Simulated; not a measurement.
A calculation on zinc-blende InAs returned lattice constant a 6.025 Å, bulk modulus 60.6 GPa, formation enthalpy -0.129 eV/atom.

For reference: lattice constant a 6.047 Å (measured, static lattice: zero-point anharmonic expansion removed; as tabulated in Mejia-Rodriguez and Trickey (2018), arXiv:1807.09216); bulk modulus 58.6 GPa (measured, 0 K value with the zero-point phonon effect removed; as tabulated in Mejia-Rodriguez and Trickey (2018), arXiv:1807.09216); formation enthalpy -0.31 eV/atom (measured, 298 K, not corrected to a static lattice; as tabulated in Zhang et al. (2018), doi:10.1038/s41524-018-0065-z).

Question: Which level of theory produced these numbers?
A. PBE-D3(BJ)
B. Hartree–Fock
C. r²SCAN
D. PBEsol-D3(BJ)

Answer: D, PBEsol-D3(BJ)

The others give: Hartree–Fock 6.175 Å, 64.6 GPa, -0.827 eV/atom; r²SCAN 6.109 Å, 57.2 GPa, -0.388 eV/atom; PBE-D3(BJ) 6.111 Å, 53.9 GPa, -0.175 eV/atom. The Hartree–Fock formation enthalpy is taken against arsenic as that level relaxes it, with its layers drifted far apart (42.6 Å³/atom, against 19.8 under PBEsol-D3(BJ)) and a wide gap in place of the semimetal.

Unless a cell is named, each level is at its own relaxed cell (Hartree–Fock 29.43, PBE-D3(BJ) 28.53, PBEsol-D3(BJ) 27.34, r²SCAN 28.50 Å³/atom).

The program's density-functional and Hartree–Fock values are scalar-relativistic unless marked +SOC, with PAW data made under PBE.
